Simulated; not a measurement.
With the unnamed program at the LDA level (PAW), TiPbO3 in the cubic perovskite structure (Pm-3m) relaxes to a = 3.884 Å. Pb has 12 nearest neighbours from 2.75 Å (cuboctahedral); Ti has 6 nearest neighbours from 1.94 Å (octahedral). Against the elements it lies at -2.43 eV/atom, with no fitted shifts.

It is gapped at this level: 1.51 eV (smallest direct gap 1.51 eV). The valence maximum lies at X and the conduction minimum at Γ. The hole mass is 0.21, 0.73, 0.73 mₑ (principal values).

An equation-of-state fit gives a bulk modulus of 206 GPa. The relaxed-ion elastic constants in GPa are C11 = 347, C12 = 135, C44 = 105. The elastic constants imply a Debye temperature near 512 K. Perturbation theory gives ε∞ = 8.58. Born charges are Pb +3.92, Ti +7.21, O -3.71 e. The phonon dispersion is unstable, down to 147i cm⁻¹. Without the LO–TO term the highest mode at Γ lies at 504 cm^-1.

Measured, for comparison: a (Å) 3.930 [0 K or low temperature; 0 K; as given in D. I. Bilc, R. Orlando, R. Shaltaf et al., Physical Review B (2008), arXiv:0805.0753] against 3.884. The calculation is for a static lattice.

This is a known high-temperature phase of the composition, computed here at zero pressure and temperature. The LDA relaxation kept the symmetry of its start. No spin polarisation was allowed. The references are the lowest solids computed at this level, not always the standard phases (solids in place of the gases). Scalar-relativistic: spin–orbit coupling is off unless named, which matters more the heavier the elements.

Potentials: the later of the program's two PAW sets.
